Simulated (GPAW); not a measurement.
# SF4 (SMILES FS(F)(F)F): revPBE/plane waves (scalar-relativistic datasets)

We compute the atomisation energy of SF4. The job is set up through an ASE script.

The results are computed with GPAW 26.7.0.

1 further run of the same task is left out (it didn't finish). Runs told in other sessions of the task aren't counted.

## (1) The structure to begin with

The species is SF4 (5 atoms), meant as a singlet with charge 0. SMILES: `FS(F)(F)F`. The shape is that of a PBE0-D4/def2-TZVP optimisation.

Bond lengths: F1–S2 1.553 Å, S2–F3 1.649 Å, S2–F4 1.649 Å, S2–F5 1.553 Å. Angles: F1–S2–F3 87.6°, F1–S2–F4 87.6°, F1–S2–F5 101.3°, F3–S2–F4 172.5°, F3–S2–F5 87.6°, F4–S2–F5 87.6°.

## (2) The atomisation energy at revPBE/plane waves (scalar-relativistic datasets)

The input, atomise.py:

```python
from ase import Atoms
from gpaw import GPAW, PW

# Structure
system = Atoms(['F', 'S', 'F', 'F', 'F'],
    positions=[[ -0.561200,  -0.228000,   1.172800],
               [  0.064000,  -0.357400,  -0.243000],
               [  1.536700,  -0.462000,   0.491400],
               [ -1.440100,  -0.077300,  -0.858200],
               [  0.400600,   1.124600,  -0.563100]])
system.center(vacuum=4.5)

# Ground state
calc = GPAW(mode=PW(600), xc='revPBE', maxiter=100, symmetry='off', txt='-')
system.calc = calc

e = system.get_potential_energy()
e_mol = {'revPBE': e}

# Spin-polarised atoms
e_atom = {}
for symbol in sorted(set(system.symbols)):
    atom = Atoms(symbol, cell=system.cell, pbc=system.pbc)
    atom.center()
    atom.calc = GPAW(mode=PW(600),
                     xc='revPBE',
                     maxiter=150,
                     symmetry='off',
                     hund=True,
                     txt=f'{symbol}_atom.txt')
    e = atom.get_potential_energy()
    e_atom[symbol] = {'revPBE': e}

atomisation = {xc: sum(e_atom[x][xc] for x in system.symbols) - e_mol[xc] for xc in e_mol}
for xc, de in atomisation.items():
    print(f'{xc:32} {de:9.3f} eV')
```

Run with:

```bash
$ python3 -u atomise.py | tee atomise.out
```

**Question.** What will come out? Wanted: energy as printed; dipole moment; HOMO energy; LUMO energy; HOMO–LUMO gap; atomisation energy.

Answer, from the run:

At revPBE/plane waves (scalar-relativistic datasets):

```
                                                 quantity        value
   energy as printed (from the program's reference atoms)  -18.1138 eV
                                            dipole moment       0.51 D
HOMO energy (shifted to the vacuum level, unlike the log)     -8.21 eV
LUMO energy (shifted to the vacuum level, unlike the log)     -2.93 eV
                                            HOMO–LUMO gap      5.27 eV
                       atomisation energy (program's own)     14.41 eV
```

Experiment gives 0.63 D for the dipole moment (NIST CCCBDB), so the computed value is 0.12 D (20 %) too low.

**Sources of the measured values.**

NIST CCCBDB quotes, for the gas: dipole moment 0.63 D.

Cost: the GPAW run behind this (5 atoms in its input) took 35 s of wall time on one thread of Arm Neoverse V2. The host was shared with other jobs.
